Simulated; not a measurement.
Given:

EuO:
```cif
data_EuO
_chemical_formula_sum 'Eu1 O1'
_space_group_name_H-M_alt 'P 1'
_space_group_IT_number 1
_cell_length_a 3.51307
_cell_length_b 3.51307
_cell_length_c 3.51307
_cell_angle_alpha 60.000
_cell_angle_beta 60.000
_cell_angle_gamma 60.000
loop_
_space_group_symop_operation_xyz
  'x, y, z'
loop_
_atom_site_label
_atom_site_type_symbol
_atom_site_fract_x
_atom_site_fract_y
_atom_site_fract_z
_atom_site_occupancy
Eu1 Eu 0.00000 0.00000 0.00000 1
O1 O 0.50000 0.50000 0.50000 1
```
The run started spin-polarised and ended ferromagnetic.

This is the PBEsol-relaxed structure.

Q: All from the unnamed program at the PBEsol level (PAW), unless another level is named. Estimate the electronic character.

A: metallic (no gap).

Q: Predict the formation energy from the elements (no fitted shifts).

A: -2.90 eV/atom.

Q: Predict the density of states at the Fermi level.

A: 0.76 states/eV per atom (mean over ±0.08 eV).

Space group Fm-3m (rock salt). The cell was relaxed with PBEsol under the symmetry of its start. The final state is ferromagnetic, chosen from 4 collinear starts compared on coarse meshes (ties went to the first, and starts can fall back to one state), not a proven ground state. Textbook magnetic order: ferromagnetic. The 4f shell is in the valence, and the state reached may lie above the lowest one. No Hubbard U is applied. The measured gap is 1.12 eV (compiled measured gap; kind and temperature not stated; temperature not stated; sources disagree; as given in Manish Kothakonda, Aaron D. Kaplan, Eric B. Isaacs et al., ACS Materials Au (2022), arXiv:2208.02841), which this level misses. The references are the lowest solids computed at this level, not always the standard phases (solids in place of the gases). Scalar-relativistic: spin–orbit coupling is off unless named, which matters more the heavier the elements.

Potentials: the later of the program's two PAW sets.
